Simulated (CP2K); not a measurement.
# CH3Cl (chloromethane) at B3LYP/6-31G(d) (spherical functions)

What is the energy change on altering one bond length of CH3Cl (chloromethane) at B3LYP/6-31G* (spherical functions)? 

The results are computed with CP2K 2026.2.

12 further runs of the same task are left out: 10 that didn't finish, 2 set aside as unsound or not needed.

**The experiment to reproduce.**

NIST CCCBDB quotes, for the gas: dipole moment 1.87 D.

The runs below are set against these values where they give the same quantity.

## (1) The system as given

CH3Cl has 5 atoms, charge 0, and is taken as a singlet. As SMILES, `CCl`. The shape is that of a PBE0-D4/def2-TZVP optimisation.

Bond lengths: C1–Cl2 1.773 Å, C1–H3 1.087 Å, C1–H4 1.088 Å, C1–H5 1.088 Å. Angles: Cl2–C1–H3 108.7°, Cl2–C1–H4 108.7°, Cl2–C1–H5 108.6°, H3–C1–H4 110.3°, H3–C1–H5 110.3°, H4–C1–H5 110.3°.

## (2) A single-point energy at B3LYP/6-31G(d) (spherical functions)

The input, calc.inp:

```
&GLOBAL
    PROJECT calc
    RUN_TYPE ENERGY
    PRINT_LEVEL MEDIUM
&END GLOBAL
&FORCE_EVAL
    METHOD QUICKSTEP
    &DFT
        BASIS_SET_FILE_NAME ./6_31gs.basis
        POTENTIAL_FILE_NAME POTENTIAL
        &QS
            METHOD GAPW
            EPS_DEFAULT 1.0E-10
        &END QS
        &MGRID
            CUTOFF 280
            REL_CUTOFF 50
            NGRIDS 4
        &END MGRID
        &POISSON
            PERIODIC NONE
            POISSON_SOLVER MULTIPOLE
        &END POISSON
        &SCF
            SCF_GUESS ATOMIC
            EPS_SCF 1.0E-07
            MAX_SCF 150
            ADDED_MOS 3
            &DIAGONALIZATION
                ALGORITHM STANDARD
            &END DIAGONALIZATION
            &MIXING
                METHOD DIRECT_P_MIXING
                ALPHA 0.4
            &END MIXING
        &END SCF
        &XC
            &XC_FUNCTIONAL
                &HYB_GGA_XC_B3LYP
                &END HYB_GGA_XC_B3LYP
            &END XC_FUNCTIONAL
            &HF
                FRACTION 0.2
                &SCREENING
                    EPS_SCHWARZ 1.0E-10
                &END SCREENING
                &MEMORY
                    MAX_MEMORY 1050
                &END MEMORY
            &END HF
        &END XC
        &PRINT
            &MOMENTS
                PERIODIC F
                REFERENCE COM
                MAX_MOMENT 1
            &END MOMENTS
            &MO ON
                ENERGIES T
                OCCUPATION_NUMBERS T
                NDIGITS 6
                &EACH
                    QS_SCF 0
                &END EACH
                ADD_LAST NUMERIC
            &END MO
            &LOWDIN ON
            &END LOWDIN
            &HIRSHFELD OFF
            &END HIRSHFELD
        &END PRINT
    &END DFT
    &SUBSYS
        &CELL
            ABC 9.3 8.7 8.6
            PERIODIC NONE
        &END CELL
        &COORD
            C     -0.120900     0.010000     0.051300
            Cl     1.469400    -0.290800    -0.672500
            H     -0.284800    -0.715400     0.844700
            H     -0.880000    -0.097100    -0.720100
            H     -0.133800     1.019700     0.455100
        &END COORD
        &TOPOLOGY
            &CENTER_COORDINATES
            &END CENTER_COORDINATES
        &END TOPOLOGY
        &KIND C
            BASIS_SET 6-31Gs
            POTENTIAL ALL
            LEBEDEV_GRID 194
            RADIAL_GRID 100
        &END KIND
        &KIND Cl
            BASIS_SET 6-31Gs
            POTENTIAL ALL
            LEBEDEV_GRID 194
            RADIAL_GRID 100
        &END KIND
        &KIND H
            BASIS_SET 6-31Gs
            POTENTIAL ALL
            LEBEDEV_GRID 194
            RADIAL_GRID 100
        &END KIND
    &END SUBSYS
&END FORCE_EVAL
```

Launch:

```bash
$ OMP_NUM_THREADS=1 cp2k.psmp -i calc.inp -o calc.out
```

Output:

```text
CP2K| version string:                                       CP2K version 2026.2
[...]
 GLOBAL| Method name                                                        CP2K
[...]
 GLOBAL| Run type                                                         ENERGY
[...]
 DFT| Spin restricted Kohn-Sham (RKS) calculation                            RKS
 DFT| Multiplicity                                                             1
[...]
 DFT| Charge                                                                   0
[...]
 FUNCTIONAL| HYB_GGA_XC_B3LYP:
[...]
 QS| Method:                                                                GAPW
[...]
 QS| Density cutoff [a.u.]:                                                140.0
[...]
 QS| Relative density cutoff [a.u.]:                                        25.0
[...]
                             - Atoms:                                          5
[...]
                             - Spherical basis functions:                     38
[...]
 Number of electrons:                                                         26
[...]
     1 P_Mix/Diag. 0.40E+00    2.3     0.43875073      -500.2577904872 -5.00E+02
[...]
    14 DIIS/Diag.  0.14E-07    1.0     0.00000005      -500.1038335624  2.27E-13
  *** SCF run converged in    14 steps ***
[...]
  Overlap energy of the core charge distribution:               0.00000282259258
  Self energy of the core charge distribution:               -232.18659489236862
  Core Hamiltonian energy:                                   -271.34208839842279
  Hartree energy:                                              59.62130667933410
  Exchange-correlation energy:                                 -5.33195664195951
  Hartree-Fock Exchange energy:                                -6.76060699167658
[...]
                     Mulliken Population Analysis
 #  Atom  Element  Kind  Atomic population                           Net charge
       1     C        1          6.522778                             -0.522778
       2     Cl       2         17.081904                             -0.081904
       3     H        3          0.798446                              0.201554
       4     H        3          0.798688                              0.201312
       5     H        3          0.798185                              0.201815
 # Total charge                             26.000000                 -0.000000
[...]
  Dipole moment [Debye]
    X= -0.1818026E+01 Y=  0.3465497E+00 Z=  0.8313159E+00  Total=      2.0288920
 ENERGY| Total FORCE_EVAL ( QS ) energy [hartree]           -500.103833562383670
[...]
```

Wall time 17 s (1 thread of Arm Neoverse V1, shared host); peak memory 0.44 GiB.

## (3) The distorted shape, same level

The input, gas.inp:

```
&GLOBAL
 PROJECT gas
 RUN_TYPE ENERGY
 PRINT_LEVEL MEDIUM
&END GLOBAL

&FORCE_EVAL
 METHOD Quickstep
 &DFT
  BASIS_SET_FILE_NAME ./6_31gs.basis
  POTENTIAL_FILE_NAME POTENTIAL
  &QS
   METHOD GAPW
   EPS_DEFAULT 1.0E-10
  &END QS
  &MGRID
   CUTOFF 280
   REL_CUTOFF 50
   NGRIDS 4
  &END MGRID
  &POISSON
   PERIODIC NONE
   POISSON_SOLVER MULTIPOLE
  &END POISSON
  &SCF
   SCF_GUESS ATOMIC
   EPS_SCF 1.0E-07
   MAX_SCF 80
   ADDED_MOS 10
   &DIAGONALIZATION
    ALGORITHM STANDARD
   &END DIAGONALIZATION
   &MIXING
    METHOD DIRECT_P_MIXING
    ALPHA 0.4
   &END MIXING
  &END SCF
  &XC
   &XC_FUNCTIONAL
    &HYB_GGA_XC_B3LYP
    &END HYB_GGA_XC_B3LYP
   &END XC_FUNCTIONAL
   &HF
    FRACTION 0.2
    &SCREENING
     EPS_SCHWARZ 1.0E-10
    &END SCREENING
    &MEMORY
     MAX_MEMORY 1050
    &END MEMORY
   &END HF
  &END XC
  &PRINT
   &MOMENTS
    PERIODIC F
    REFERENCE COM
    MAX_MOMENT 1
   &END MOMENTS
   &MO ON
    ENERGIES T
    OCCUPATION_NUMBERS T
    NDIGITS 6
    &EACH
     QS_SCF 0
    &END EACH
    ADD_LAST NUMERIC
   &END MO
   &LOWDIN ON
   &END LOWDIN
   &HIRSHFELD OFF
   &END HIRSHFELD
  &END PRINT
 &END DFT
 &SUBSYS
  &CELL
   ABC 9.3 9.1 9
   PERIODIC NONE
  &END CELL
  &COORD
   C      4.234400     4.589208     4.290642
   Cl     5.824700     4.288408     3.566842
   H      3.988547     3.501092     5.480758
   H      3.475300     4.482108     3.519242
   H      4.221500     5.598907     4.694442
  &END COORD
  &KIND C
   BASIS_SET 6-31Gs
   POTENTIAL ALL
   LEBEDEV_GRID 194
   RADIAL_GRID 100
  &END KIND
  &KIND Cl
   BASIS_SET 6-31Gs
   POTENTIAL ALL
   LEBEDEV_GRID 194
   RADIAL_GRID 100
  &END KIND
  &KIND H
   BASIS_SET 6-31Gs
   POTENTIAL ALL
   LEBEDEV_GRID 194
   RADIAL_GRID 100
  &END KIND
 &END SUBSYS
&END FORCE_EVAL
```

Launch:

```bash
$ OMP_NUM_THREADS=1 cp2k.psmp gas.inp > gas.out
```

Output:

```text
CP2K| version string:                                       CP2K version 2026.2
[...]
 GLOBAL| Method name                                                        CP2K
[...]
 GLOBAL| Run type                                                         ENERGY
[...]
 DFT| Spin restricted Kohn-Sham (RKS) calculation                            RKS
 DFT| Multiplicity                                                             1
[...]
 DFT| Charge                                                                   0
[...]
 FUNCTIONAL| HYB_GGA_XC_B3LYP:
[...]
 QS| Method:                                                                GAPW
[...]
 QS| Density cutoff [a.u.]:                                                140.0
[...]
 QS| Relative density cutoff [a.u.]:                                        25.0
[...]
                             - Atoms:                                          5
[...]
                             - Spherical basis functions:                     38
[...]
 Number of electrons:                                                         26
[...]
     1 P_Mix/Diag. 0.40E+00    2.3     0.42767621      -500.0802376600 -5.00E+02
[...]
    13 DIIS/Diag.  0.15E-06    1.0     0.00000006      -500.0292935221 -3.41E-13
  *** SCF run converged in    13 steps ***
[...]
  Overlap energy of the core charge distribution:               0.00000188529339
  Self energy of the core charge distribution:               -232.18659489236862
  Core Hamiltonian energy:                                   -271.65533093378775
  Hartree energy:                                              59.90767244848229
  Exchange-correlation energy:                                 -5.23025409300535
  Hartree-Fock Exchange energy:                                -6.72951427160927
[...]
                     Mulliken Population Analysis
 #  Atom  Element  Kind  Atomic population                           Net charge
       1     C        1          6.432726                             -0.432726
       2     Cl       2         17.047004                             -0.047004
       3     H        3          0.939029                              0.060971
       4     H        3          0.790727                              0.209273
       5     H        3          0.790514                              0.209486
 # Total charge                             26.000000                  0.000000
[...]
  Dipole moment [Debye]
    X= -0.1509404E+01 Y=  0.6220482E+00 Z=  0.3702950E+00  Total=      1.6740258
 ENERGY| Total FORCE_EVAL ( QS ) energy [hartree]           -500.029293522093667
[...]
```

It took 15 s on 1 thread of Arm Neoverse V1, shared host; peak memory 0.48 GiB.

## (4) Results

At B3LYP/6-31G* (spherical functions):

```
                                                         quantity          value
                                        first shape: total energy  -500.10383 Eh
                                       first shape: dipole moment         2.03 D
                                         first shape: HOMO energy       -8.04 eV
                                         first shape: LUMO energy        0.99 eV
                                       first shape: HOMO–LUMO gap        9.04 eV
                                    distorted shape: total energy  -500.02929 Eh
                                   distorted shape: dipole moment         1.67 D
                                     distorted shape: HOMO energy       -7.82 eV
                                     distorted shape: LUMO energy       -0.67 eV
                                   distorted shape: HOMO–LUMO gap        7.15 eV
energy change with the C1–H3 bond stretched from 1.087 to 1.631 Å       2.028 eV
```

In words: With the C1–H3 bond stretched from 1.087 to 1.631 Å the energy rises by 2.03 eV (196 kJ/mol). The first shape isn't relaxed at this level, so the change isn't measured from a minimum. Experiment gives 1.87 D for the dipole moment (NIST CCCBDB), so the computed value is 0.16 D (8 %) too high.
